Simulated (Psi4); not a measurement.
# A workflow on LiH (SMILES [LiH])

Aim: a geometry optimisation (CAM-B3LYP/pcseg-1), then the harmonic vibrations, then a single-point energy (MP2/def2-TZVPP), then the vertical excitations (TDA-CAM-B3LYP/pcseg-1) of LiH. 

Program for the calculation: Psi4 1.11.

**Measured values to compare with.**

Huber and Herzberg, Constants of Diatomic Molecules quotes, for the gas: bond length 1.5957 Å; harmonic wavenumber 1405.65 cm⁻¹.

The results are compared with them further down.

## Step 1: The structure to begin with

LiH: 2 atoms, total charge 0, spin state singlet. SMILES: `[LiH]`. The bond length is the measured one. The run starts from this shape.

Bond lengths: Li1–H2 1.596 Å.

## Step 2: A structure relaxation at CAM-B3LYP/pcseg-1 (density fitting) (run 1)

File calc.py:

```python
import psi4

psi4.set_memory('1600 MB')
psi4.set_num_threads(1)
psi4.core.set_output_file('run.log', False)

mol = psi4.geometry("""
0 1
Li     0.000000     0.000000     0.000000
H      0.000000     0.000000     1.595700
""")

psi4.set_options({
    'basis': 'pcseg-1',
    'geom_maxiter': 60,
})

result, w = psi4.optimize('cam-b3lyp', molecule=mol, return_wfn=True)
print(f'total energy {result:.8f} hartree = {result * 27.211386:.5f} eV')
mol.save_xyz_file('final.xyz', False)
```

On the command line:

```bash
python calc.py
```

run.log:

```text
[...]
  Running in c2v symmetry.
[...]
  Nuclear repulsion =    0.994881012727956
[...]
  Multiplicity = 1
[...]
  Nalpha       = 2
  Nbeta        = 2
[...]
    Number of basis functions: 14
[...]
   @DF-RKS iter   1:    -8.02929766604906   -2.11213e-01   1.69110e-02 ADIIS/DIIS
[...]
   @DF-RKS iter   5:    -8.05910148402279   -2.33413e-12   6.54552e-09 DIIS
[...]
    Orbital Energies [Eh]
    ---------------------
    Doubly Occupied:
       1A1    -2.071636     2A1    -0.252193
    Virtual:
       3A1    -0.022482     1B2     0.033569     1B1     0.033569
       4A1     0.099574     5A1     0.159383     2B1     0.341678
       2B2     0.341678     6A1     0.370633     7A1     0.734915
       3B1     2.030586     3B2     2.030586     8A1     2.211805
    Final Occupation by Irrep:
             A1    A2    B1    B2
    DOCC [     2,    0,    0,    0 ]
[...]
  @DF-RKS Final Energy:    -8.05910148402279
   => Energetics <=
    Nuclear Repulsion Energy =              0.9982070304875493
    One-Electron Energy =                 -12.4586663482811346
    Two-Electron Energy =                   4.9118329276009245
    DFT Exchange-Correlation Energy =      -1.5104750938301252
    Empirical Dispersion Energy =           0.0000000000000000
    VV10 Nonlocal Energy =                  0.0000000000000000
    Total Energy =                         -8.0591014840227864
[...]
 Multipole Moments:
 ------------------------------------------------------------------------------------
     Multipole            Electronic (a.u.)      Nuclear  (a.u.)        Total (a.u.)
 ------------------------------------------------------------------------------------
 L = 1.  Multiply by 2.5417464519 to convert [e a0] to [Debye]
 Dipole X            :          0.0000000            0.0000000            0.0000000
 Dipole Y            :          0.0000000            0.0000000            0.0000000
 Dipole Z            :         -3.7371703            1.4954331           -2.2417371
 Magnitude           :                                                    2.2417371
[...]
  -Total Gradient:
     Atom            X                  Y                   Z
    ------   -----------------  -----------------  -----------------
       1        0.000000000000    -0.000000000000     0.000002206583
       2        0.000000000000     0.000000000000    -0.000001061051
[...]
    Final optimized geometry and variables:
    Molecular point group: c2v
    Full point group: C_inf_v
    Geometry (in Angstrom), charge = 0, multiplicity = 1:
    LI           0.000000000000     0.000000000000    -0.199758500079
    H            0.000000000000     0.000000000000     1.390624640415
[...]
```

On the terminal:

```text
Some dependencies such as QCElemental have not yet finished migration to pydantic v2. If issues are encountered please downgrade pydantic or upgrade QCElemental as appropriate
Optimizer: Optimization complete!
total energy -8.05910148 hartree = -219.29932 eV
```

It took 6.9 s on 1 thread of Intel Xeon Platinum 8259CL at 2.50GHz (Skylake/Cascade Lake), shared host; peak memory 0.23 GiB.

The path in brief:

```csv
step,energy from the first frame kept (eV),largest force (eV/Å)
0,0.0000,0.0353
1,-0.0001,0.0091
2,-0.0001,0.0001
```

After the run. Bond lengths: Li1–H2 1.590 Å.

## Step 3: The harmonic vibrations at CAM-B3LYP/pcseg-1 (density fitting) (run 2)

File calc.inp:

```
memory 1600 mb

molecule {
  Li
  H 1 r2

  r2 = 1.590383
  symmetry c1
}

set {
  basis                      pcseg-1
  t                          400.0
  rotational_symmetry_number 1
}

result, w = frequency('cam-b3lyp', return_wfn=True)
print_variables()
```

On the command line:

```bash
psi4 calc.inp calc.out -n 1
```

calc.out:

```text
[...]
  Running in c1 symmetry.
[...]
  Nuclear repulsion =    0.998207118668899
[...]
  Multiplicity = 1
[...]
  Nalpha       = 2
  Nbeta        = 2
[...]
    Number of basis functions: 14
[...]
   @DF-RKS iter   1:    -8.02931501212400   -2.11107e-01   1.09497e-02 ADIIS/DIIS
[...]
   @DF-RKS iter   8:    -8.05910048851516   -4.56524e-13   2.09354e-09 DIIS
[...]
    Orbital Energies [Eh]
    ---------------------
    Doubly Occupied:
       1A     -2.071376     2A     -0.252283
    Virtual:
       3A     -0.022408     4A      0.033618     5A      0.033618
       6A      0.099567     7A      0.159532     8A      0.341777
       9A      0.341777    10A      0.371065    11A      0.735465
      12A      2.030635    13A      2.030635    14A      2.212421
    Final Occupation by Irrep:
              A
    DOCC [     2 ]
[...]
  @DF-RKS Final Energy:    -8.05910048851516
   => Energetics <=
    Nuclear Repulsion Energy =              0.9999793229573202
    One-Electron Energy =                 -12.4623735479247557
    Two-Electron Energy =                   4.9140358795672787
    DFT Exchange-Correlation Energy =      -1.5107421431150057
    Empirical Dispersion Energy =           0.0000000000000000
    VV10 Nonlocal Energy =                  0.0000000000000000
    Total Energy =                         -8.0591004885151634
[...]
 Multipole Moments:
 ------------------------------------------------------------------------------------
     Multipole            Electronic (a.u.)      Nuclear  (a.u.)        Total (a.u.)
 ------------------------------------------------------------------------------------
 L = 1.  Multiply by 2.5417464519 to convert [e a0] to [Debye]
 Dipole X            :          0.0000000            0.0000000            0.0000000
 Dipole Y            :          0.0000000            0.0000000            0.0000000
 Dipole Z            :         -3.7322260            1.4927827           -2.2394432
 Magnitude           :                                                    2.2394432
[...]
  -Total Gradient:
     Atom            X                  Y                   Z
    ------   -----------------  -----------------  -----------------
       1        0.000000000000     0.000000000000     0.000372102415
       2       -0.000000000000     0.000000000000    -0.000370975830
[...]
  ==> Harmonic Vibrational Analysis <==
[...]
  Freq [cm^-1]                1439.5253
[...]
  IR activ [km/mol]            205.4158
[...]
  Total E_0, Enthalpy at 0 [K]                                                           -8.05582200 [Eh]
[...]
  Total H, Enthalpy at  400.00 [K]                                                       -8.05135127 [Eh]
[...]
  Total G, Gibbs energy at  400.00 [K]                                                   -8.07868316 [Eh]
[...]
```

Run time: 23 s. Hardware: 1 thread of Intel Xeon Platinum 8259CL at 2.50GHz (Skylake/Cascade Lake), shared host; peak memory 0.23 GiB.

## Step 4: A single-point energy at MP2/def2-TZVPP (density fitting, density fitting for correlation) (run 3)

File hli.xyz:

```xyz
2
HLi
Li     0.000000     0.000000     0.000668
H      0.000000     0.000000     1.591051
```

File job.py:

```python
import psi4

psi4.set_memory(1600000000)
psi4.set_num_threads(1)
psi4.core.set_output_file('output.dat', False)

with open('hli.xyz') as f:
    atoms = ''.join(f.readlines()[2:])
molecule = psi4.geometry('0 1\n' + atoms + '')

psi4.set_options({
    'basis': 'def2-TZVPP',
    'reference': 'rhf',
    'num_frozen_docc': 0,
})

energy_value = psi4.energy('mp2', molecule=molecule)
print(f'mp2 energy: {energy_value:.10f} Eh')
```

On the command line:

```bash
python job.py
```

output.dat:

```text
[...]
  Running in c2v symmetry.
[...]
  Nuclear repulsion =    0.998207118668899
[...]
  Multiplicity = 1
[...]
  Nalpha       = 2
  Nbeta        = 2
[...]
    Number of basis functions: 33
[...]
   @DF-RHF iter   1:    -7.97313032483321   -2.75186e-01   5.36492e-03 DIIS/ADIIS
[...]
   @DF-RHF iter   8:    -7.98599151968843   -3.52163e-12   9.43092e-09 DIIS
[...]
    Orbital Energies [Eh]
    ---------------------
    Doubly Occupied:
       1A1    -2.447302     2A1    -0.301935
    Virtual:
       3A1     0.009099     1B2     0.085724     1B1     0.085724
       4A1     0.131529     5A1     0.215137     2B2     0.382482
       2B1     0.382482     1A2     0.388669     6A1     0.388669
       7A1     0.424569     8A1     0.530831     3B2     0.663555
       3B1     0.663555     9A1     0.791879     4B1     1.081516
       4B2     1.081516    10A1     1.271646    11A1     1.776177
      12A1     2.883463    13A1     3.623300     2A2     3.623300
       5B1     3.629982     5B2     3.629982    14A1     3.789846
[...]
  @DF-RHF Final Energy:    -7.98599151968843
   => Energetics <=
    Nuclear Repulsion Energy =              0.9982071186688993
    One-Electron Energy =                 -12.4699222640631540
    Two-Electron Energy =                   3.4857236257058295
    Total Energy =                         -7.9859915196884250
[...]
 Multipole Moments:
 ------------------------------------------------------------------------------------
     Multipole            Electronic (a.u.)      Nuclear  (a.u.)        Total (a.u.)
 ------------------------------------------------------------------------------------
 L = 1.  Multiply by 2.5417464519 to convert [e a0] to [Debye]
 Dipole X            :          0.0000000            0.0000000            0.0000000
 Dipole Y            :          0.0000000            0.0000000            0.0000000
 Dipole Z            :         -3.8636798            1.4954330           -2.3682468
 Magnitude           :                                                    2.3682468
[...]
```

The script printed:

```text
mp2 energy: -8.0435536488 Eh
```

Wall time 5.4 s (1 thread of Intel Xeon Platinum 8259CL at 2.50GHz (Skylake/Cascade Lake), shared host); peak memory 0.19 GiB.

## Step 5: The excited states at TDA-CAM-B3LYP/pcseg-1 (density fitting, save jk yes) (run 4)

File calc.in:

```
memory 1.6 GB

molecule {
  0 1
  Li
  H 1 1.590383
  units angstrom
}

set {
  basis pcseg-1
  save_jk true
}

from psi4.driver.procrouting.response.scf_response import tdscf_excitations
result, w = energy('cam-b3lyp', return_wfn=True)
states = tdscf_excitations(w, states=4, tda=True)
print_variables()
```

On the command line:

```bash
psi4 calc.in calc.out -n 1
```

calc.out:

```text
Psi4 1.11 release

   => Loading Basis Set <=

    Name: PCSEG-1
    Role: ORBITAL
    Keyword: BASIS

         ---------------------------------------------------------
                                   SCF
                              RKS Reference
                        1 Threads,   1525 MiB Core
         ---------------------------------------------------------

  ==> Geometry <==

    Molecular point group: c2v
    Full point group: C_inf_v

    Geometry (in Angstrom), charge = 0, multiplicity = 1:

       Center              X                  Y                   Z               Mass
    ------------   -----------------  -----------------  -----------------  -----------------
         LI           0.000000000000     0.000000000000    -0.199758482433     7.016003436600
         H            0.000000000000     0.000000000000     1.390624517567     1.007825032230

  Running in c2v symmetry.

[... 82 lines left out ...]
    Weights Tolerance      =       1.00E-15
[... 61 lines left out ...]
   @DF-RKS iter   1:    -8.02931501212399   -2.11107e-01   1.69286e-02 ADIIS/DIIS
[... 2 lines left out ...]
   @DF-RKS iter   4:    -8.05909855408790   -2.54559e-05   8.85284e-05 DIIS
[... 2 lines left out ...]
   @DF-RKS iter   7:    -8.05910148402206   -2.08180e-10   6.70915e-08 DIIS
[... 27 lines left out ...]
  @DF-RKS Final Energy:    -8.05910148402206
[... 5 lines left out ...]
    Two-Electron Energy =                   4.9118328122501902
[... 2 lines left out ...]
    VV10 Nonlocal Energy =                  0.0000000000000000
[... 16 lines left out ...]
 Dipole Y            :          0.0000000            0.0000000            0.0000000
[... 47 lines left out ...]
  DavidsonSolver iter   3:   1.81816e-07  7.59261e-06      6      Converged
[... 1 line left out ...]
  ==> Seeking the lowest 1 singlet states with A2 symmetry

                         Generalized Davidson Solver

  ==> Options <==

    Max number of iterations        = 60
    Eigenvector tolerance           = 1.0000e-04
    Max number of expansion vectors = 200

  => Iterations <=
                           Max[D[value]]     Max[|R|]   # vectors

RuntimeError:
Fatal Error: Vx: RKS input and output sizes should be the same.

Printing out the relevant lines from the Psithon --> Python processed input file:
    core.IO.set_default_namespace("")
    core.set_global_option("BASIS", "pcseg-1")
    core.set_global_option("SAVE_JK", "true")
    from psi4.driver.procrouting.response.scf_response import tdscf_excitations
    result, w = energy('cam-b3lyp', return_wfn=True)
--> states = tdscf_excitations(w, states=4, tda=True)
    print_variables()

!----------------------------------------------------------------------------------!
!                                                                                  !
! Fatal Error: Vx: RKS input and output sizes should be the same.                  !
!                                                                                  !
!----------------------------------------------------------------------------------!

    Psi4 run time: 0:00:03.30
```

It took 6 s on 1 thread of Intel Xeon Platinum 8259CL at 2.50GHz (Skylake/Cascade Lake), shared host; peak memory 0.21 GiB.

The program stopped with an error.

## Step 6: Summary of results

| quantity | value |
| --- | --- |
| run 1, CAM-B3LYP/pcseg-1: total energy at the end | -8.05910 Eh |
| run 1, CAM-B3LYP/pcseg-1: dipole moment | 5.70 D |
| run 1, CAM-B3LYP/pcseg-1: HOMO energy | -6.86 eV |
| run 1, CAM-B3LYP/pcseg-1: LUMO energy | -0.61 eV |
| run 1, CAM-B3LYP/pcseg-1: HOMO–LUMO gap | 6.25 eV |
| run 1, CAM-B3LYP/pcseg-1: bond length | 1.590 Å |
| run 2, CAM-B3LYP/pcseg-1: harmonic wavenumber | 1440 cm⁻¹ |
| run 2, CAM-B3LYP/pcseg-1: zero-point energy | 8.6 kJ/mol |
| run 2, CAM-B3LYP/pcseg-1: ideal-gas entropy at 400 K (symmetry number 1 as used) | 42.9 cal/(mol K) |
| run 3, MP2/def2-TZVPP: total energy | -8.04355 Eh |
| run 3, MP2/def2-TZVPP: HOMO energy (Hartree–Fock orbitals) | -8.22 eV |
| run 3, MP2/def2-TZVPP: LUMO energy (Hartree–Fock orbitals) | 0.25 eV |
| run 3, MP2/def2-TZVPP: HOMO–LUMO gap (Hartree–Fock orbitals) | 8.46 eV |
| run 3, MP2/def2-TZVPP: correlation energy | -57.6 mEh |
| run 4, TDA-CAM-B3LYP/pcseg-1 | no result (crashed) |

In words: The optimisation (run 1, CAM-B3LYP/pcseg-1) took 3 steps and changed the energy by -0.000 eV. The one mode (run 2, CAM-B3LYP/pcseg-1) is real, so the shape is a minimum at this level. At CAM-B3LYP/pcseg-1: Experiment gives 1406 cm⁻¹ for the harmonic wavenumber (Huber and Herzberg, Constants of Diatomic Molecules), so the computed value is 34 cm⁻¹ (2.4 %) too high. 1 of the 4 runs did not end normally.
